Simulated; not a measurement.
# HS− (singlet): one geometry, many settings

Aim: run HS− (singlet) at one geometry under a spread of methods and options, and see what each costs and gives.

Method: the settings change from run to run; program: unnamed code, Gaussian basis.

16 further runs of the same task are left out: 7 that didn't finish, 9 set aside as unsound or not needed.

### Step 1. The geometry

The geometry is a PBE0/def2-TZVPD stationary point (not a proven minimum) of the parent state, kept for this charge and spin.

2 atoms, charge -1, spin multiplicity 1.

Atoms are counted from 1 here; the program's logs count them from 0.

No contacts short enough for the rule that draws bonds.

### Step 2. NEVPT2(6,5)/aug-cc-pVDZ

Contents of in.yaml:

```yaml
crystal:
  periodic: [false, false, false]
  atoms:
    - {symbol: S, position_ang: [0.000000, 0.000000, 0.000000]}
    - {symbol: H, position_ang: [0.000000, 0.000000, 1.948400]}
basis:
  gaussian: {orbitals: aug-cc-pVDZ}
total_charge: -1
correlation: {method: sc_nevpt2, electrons: outside_noble_gas, active_space: {window: {electrons: 6, orbitals: 5}, states: [{multiplicity: 1, weights: [0.5, 0.5, 1, 1]}, {multiplicity: 3, weights: [1]}]}}
```

Command:

```
$ dft run in.yaml --threads 1 --pin off --events-out ev --progress --plain --max-ram 2393MiB
```

What it wrote:

```text
Functional definition: HF
  name "HF"
  cite "Fock, Z. Phys. 61, 126 (1930) doi:10.1007/BF01340294"
  parent pbe
  exchange = exact_x
  correlation = 0
598 factors; integrals over basis functions are off by at most 1.7e-7 eV
mean field evaluation 1: about -10831.2383 eV, gradient 1.0e1 eV
mean field evaluation 2: about -10831.2380 eV, gradient 1.0e1 eV
mean field evaluation 4: about -10831.7528 eV, gradient 1.2e0 eV
mean field evaluation 8: about -10831.7685 eV, gradient 4.2e-4 eV
mean field evaluation 16: about -10829.5228 eV, gradient 1.9e1 eV
mean field -10831.76847312 eV, -398.0601493506 hartree, gradient 9.9e-7 eV, S^2 0.000000; 2 other end points of the search recorded, 0 dependent functions left out; unrestricted orbitals would lower it
reference -10831.76847312 eV, -398.0601493506 hartree; 9, 9 occupied and 27, 27 virtual orbitals, 598 factors
state -10832.47717251 eV, -398.0861935730 hartree
state -10830.65959173 eV, -398.0193987114 hartree
state -10830.64999992 eV, -398.0190462188 hartree
state -10828.62804814 eV, -397.9447408616 hartree
state -10832.47717251 eV, -398.0861935730 hartree; corrected -10836.18443593 eV, -398.2224329907 hartree
state -10830.65959173 eV, -398.0193987114 hartree; corrected -10834.16716574 eV, -398.1482996788 hartree
state -10830.64999992 eV, -398.0190462188 hartree; corrected -10834.15509048 eV, -398.1478559212 hartree
state -10828.62804814 eV, -397.9447408616 hartree; corrected -10832.15152311 eV, -398.0742261783 hartree
state -10831.02994626 eV, -398.0330089893 hartree
state -10831.02994626 eV, -398.0330089893 hartree; corrected -10834.54268120 eV, -398.1620996172 hartree
Total energy: -10834.00627391 eV, -398.1423870129 hartree
```

Wall time 6.5 s (1 thread of Intel Xeon at 2.50GHz, shared host).

From the report: 52 determinants; active occupations (of the averaged states) 1.91, 1.75, 1.37, 0.68, 0.28.

### Step 3. BCCD on RHF/STO-3G

Contents of in.yaml:

```yaml
crystal:
  periodic: [false, false, false]
  atoms:
    - {symbol: S, position_ang: [0.000000, 0.000000, 0.000000]}
    - {symbol: H, position_ang: [0.000000, 0.000000, 1.948400]}
basis:
  gaussian: {orbitals: STO-3G, point_charges: [{charge: -1.00, position_ang: [4.538, -0.727, 0.393]}]}
total_charge: -1
magnetization: {spin_polarized: false}
correlation: {method: bccd, electrons: valence}
```

Launched as before.

What it wrote, shortened:

```text
Functional definition: HF
  name "HF"
  cite "Fock, Z. Phys. 61, 126 (1930) doi:10.1007/BF01340294"
  parent pbe
[...]
102 factors; integrals over basis functions are off by at most 6.9e-6 eV
[...]
mean field -10702.16550995 eV, -393.2973283023 hartree, gradient 8.5e-7 eV, S^2 0.000000; 0 other end points of the search recorded, 0 dependent functions left out; unrestricted orbitals would lower it
[...]
5 core orbitals not correlated: weight in the atoms' cores, before any rotation towards them, 1.000 or more for the frozen orbitals, at most 0.000 for the correlated occupied ones
reference -10702.16550995 eV, -393.2973283023 hartree; 4, 4 occupied and 1, 1 virtual orbitals, 102 factors
second order -0.74641007 eV of doubles, -0.00000000 eV of singles
cycle   1  -1.00307490 eV  change   -2.6e-1 eV  update   6.6e-2
[...]
cycle  11  -1.19755982 eV  change   -1.3e-6 eV  update   2.2e-7
Total energy: -10703.36306977 eV, -393.3413378139 hartree
```

It took 1.5 s on 1 thread of Intel Xeon at 2.50GHz, shared host.

From the report: correlation -1.1976 eV; largest double amplitude 0.24.

### Step 4. MP2 on UHF/cc-pVTZ-DK

Contents of in.yaml:

```yaml
crystal:
  periodic: [false, false, false]
  atoms:
    - {symbol: S, position_ang: [0.000000, 0.000000, 0.000000]}
    - {symbol: H, position_ang: [0.000000, 0.000000, 1.948400]}
basis:
  gaussian: {orbitals: cc-pVTZ-DK}
total_charge: -1
magnetization: {spin_polarized: true, initial_magnetization: 0}
correlation: {method: mp2, electrons: outside_noble_gas}
accuracy: high
```

Launched as before.

What it wrote, shortened:

```text
Functional definition: HF
  name "HF"
  cite "Fock, Z. Phys. 61, 126 (1930) doi:10.1007/BF01340294"
  parent pbe
[...]
609 factors; integrals over basis functions are off by at most 3.6e-9 eV
[...]
mean field -10861.32766371 eV, -399.1464295690 hartree, gradient 2.7e-8 eV, S^2 0.341052; 8 other end points of the search recorded, 0 dependent functions left out
5 core orbitals not correlated: weight in the atoms' cores, before any rotation towards them, 1.000 or more for the frozen orbitals, at most 0.000 for the correlated occupied ones
reference -10861.32766371 eV, -399.1464295690 hartree; 4, 4 occupied and 39, 39 virtual orbitals, 609 factors
second order -4.80161462 eV of doubles, -0.00000000 eV of singles
Total energy: -10866.12927833 eV, -399.3228856515 hartree
Relativity: scalar
```

Wall time 9.5 s (1 thread of Intel Xeon at 2.50GHz, shared host).

From the report: ⟨S²⟩ of the determinant 0.341 (pure singlet: 0.00).

### Step 5. NEVPT4(SD)(4,4)/6-31G

Contents of in.yaml:

```yaml
crystal:
  periodic: [false, false, false]
  atoms:
    - {symbol: S, position_ang: [0.000000, 0.000000, 0.000000]}
    - {symbol: H, position_ang: [0.000000, 0.000000, 1.948400]}
basis:
  gaussian: {orbitals: 6-31G}
total_charge: -1
correlation: {method: fic_nevpt4_sd, electrons: outside_noble_gas, active_space: {window: {electrons: 4, orbitals: 4}}}
scf: {lower_state_search: off}
```

Launched as before.

What it wrote, shortened:

```text
Functional definition: HF
  name "HF"
  cite "Fock, Z. Phys. 61, 126 (1930) doi:10.1007/BF01340294"
  parent pbe
[...]
172 factors; integrals over basis functions are off by at most 3.0e-4 eV
[...]
mean field -10830.59710572 eV, -398.0171023927 hartree, gradient 1.1e-6 eV, S^2 0.000000; 0 other end points of the search recorded, 0 dependent functions left out
reference -10830.59710572 eV, -398.0171023927 hartree; 9, 9 occupied and 6, 6 virtual orbitals, 172 factors
state -10831.84950955 eV, -398.0631273846 hartree
state -10831.84950955 eV, -398.0631273846 hartree; corrected -10832.79581534 eV, -398.0979034809 hartree
Total energy: -10832.79581534 eV, -398.0979034809 hartree
Checks for a lower state left out: stability, starts, cluster_reference, orbital_swaps, neighbouring_geometries, increment
```

It took 2.5 s on 1 thread of Intel Xeon at 2.50GHz, shared host.

From the report: 36 determinants; active occupations 1.99, 1.87, 0.13, 0.01.

### Step 6. BCCD on RHF/aug-cc-pVDZ

Contents of in.yaml:

```yaml
crystal:
  periodic: [false, false, false]
  atoms:
    - {symbol: S, position_ang: [0.000000, 0.000000, 0.000000]}
    - {symbol: H, position_ang: [0.000000, 0.000000, 1.948400]}
basis:
  gaussian: {orbitals: aug-cc-pVDZ}
total_charge: -1
magnetization: {spin_polarized: false}
correlation: {method: bccd, electrons: outside_noble_gas}
accuracy: high
output: {forces: true}
```

Launched as before.

What it wrote, shortened:

```text
Functional definition: HF
  name "HF"
  cite "Fock, Z. Phys. 61, 126 (1930) doi:10.1007/BF01340294"
  parent pbe
[...]
627 factors; integrals over basis functions are off by at most 3.8e-9 eV
[...]
mean field -10831.76847312 eV, -398.0601493508 hartree, gradient 1.8e-8 eV, S^2 0.000000; 2 other end points of the search recorded, 0 dependent functions left out; unrestricted orbitals would lower it
5 core orbitals not correlated: weight in the atoms' cores, before any rotation towards them, 1.000 or more for the frozen orbitals, at most 0.000 for the correlated occupied ones
reference -10831.76847312 eV, -398.0601493508 hartree; 4, 4 occupied and 27, 27 virtual orbitals, 627 factors
second order -4.47307679 eV of doubles, -0.00000000 eV of singles
cycle   1  -4.88497526 eV  change   -4.1e-1 eV  update   7.6e-2
[...]
cycle  21  -5.10232083 eV  change  -7.6e-10 eV  update  6.5e-10
[...]
Total energy: -10836.87079395 eV, -398.2476561828 hartree
Atom 0 at     0.000000     0.000000     0.000000 Å, force    -0.000000     0.000000     3.355126 eV/Å
Atom 1 at     0.000000     0.000000     1.948400 Å, force     0.000000    -0.000000    -3.355126 eV/Å
Dipole moment:    -0.000000     0.000000    -0.113130 e Å
```

It took 10 s on 1 thread of Intel Xeon at 2.50GHz, shared host.

From the report: correlation -5.1023 eV; largest double amplitude 0.11.

### Step 7. CCSD on UHF/aug-cc-pVDZ

Contents of in.yaml:

```yaml
crystal:
  periodic: [false, false, false]
  atoms:
    - {symbol: S, position_ang: [0.000000, 0.000000, 0.000000]}
    - {symbol: H, position_ang: [0.000000, 0.000000, 1.948400]}
basis:
  gaussian: {orbitals: aug-cc-pVDZ}
total_charge: -1
magnetization: {spin_polarized: true, initial_magnetization: 0}
hamiltonian: {pseudopotentials: {relativity: scalar}}
correlation: {method: ccsd, electrons: outside_noble_gas}
output: {forces: true}
```

Same command.

What it wrote, shortened:

```text
Functional definition: HF
  name "HF"
  cite "Fock, Z. Phys. 61, 126 (1930) doi:10.1007/BF01340294"
  parent pbe
[...]
364 factors; integrals over basis functions are off by at most 1.5e-3 eV
[...]
mean field -10858.00692381 eV, -399.0243946288 hartree, gradient 1.6e-6 eV, S^2 0.352651; 13 other end points of the search recorded, 0 dependent functions left out
determinant -10858.00692381 eV, -399.0243946288 hartree, with singles and doubles -10862.97951163 eV, -399.2071338606 hartree
determinant -10856.93794392 eV, -398.9851103424 hartree, with singles and doubles -10861.21460940 eV, -399.1422748998 hartree
determinant -10854.81569144 eV, -398.9071190019 hartree, with singles and doubles -10858.86870134 eV, -399.0560643688 hartree
determinant -10857.89397474 eV, -399.0202438270 hartree, with singles and doubles -10863.01205852 eV, -399.2083299364 hartree
determinant -10858.00692381 eV, -399.0243946288 hartree, with singles and doubles -10862.98836432 eV, -399.2074591907 hartree
determinant -10857.89397474 eV, -399.0202438270 hartree, with singles and doubles -10863.01191378 eV, -399.2083246174 hartree
5 core orbitals not correlated: weight in the atoms' cores, before any rotation towards them, 1.000 or more for the frozen orbitals, at most 0.000 for the correlated occupied ones
reference -10857.89397474 eV, -399.0202438270 hartree; 4, 4 occupied and 27, 27 virtual orbitals, 364 factors
second order -4.47603750 eV of doubles, -0.00000000 eV of singles
cycle   1  -5.11794662 eV  change   -7.6e-6 eV  update   2.3e-6
[...]
cycle   3  -5.11795274 eV  change   -1.2e-6 eV  update   4.5e-7
[...]
Total energy: -10863.01192749 eV, -399.2083251212 hartree
Relativity: scalar
Atom 0 at     0.000000     0.000000     0.000000 Å, force    -0.000000    -0.000000     3.331749 eV/Å
Atom 1 at     0.000000     0.000000     1.948400 Å, force     0.000000    -0.000000    -3.331749 eV/Å
Dipole moment:     0.000000    -0.000000    -0.119394 e Å
```

Wall time 25 s (1 thread of Intel Xeon at 2.50GHz, shared host).

From the report: ⟨S²⟩ of the determinant 0.000 (pure singlet: 0.00); correlation -5.1180 eV; T1 0.024; largest double amplitude 0.12.

### Step 8. All runs side by side

```csv
level,correlated,functions,energy (eV),time
"NEVPT2(6,5)/aug-cc-pVDZ (mean of several states)",outside noble gas,36,-10834.0063,6.5 s
BCCD on RHF/STO-3G (beside a point charge),valence,10,-10703.3631,1.5 s
MP2 on UHF/cc-pVTZ-DK,outside noble gas,48,-10866.1293,9.5 s
"NEVPT4(SD)(4,4)/6-31G",outside noble gas,15,-10832.7958,2.5 s
BCCD on RHF/aug-cc-pVDZ,outside noble gas,36,-10836.8708,10 s
CCSD on UHF/aug-cc-pVDZ (relativity set),outside noble gas,36,-10863.0119,25 s
```

### Step 9. What came out

| quantity | value |
| --- | --- |
| runs | 6 |
| quickest | BCCD on RHF/STO-3G (beside a point charge), 1.5 s |
| slowest | CCSD on UHF/aug-cc-pVDZ (relativity set), 25 s |

In words: Total energies in different bases, with other cores or another treatment of relativity can't be set against each other. CCSD on UHF/aug-cc-pVDZ (relativity set) took 17 times as long as BCCD on RHF/STO-3G (beside a point charge); the jobs differ in more than the method.
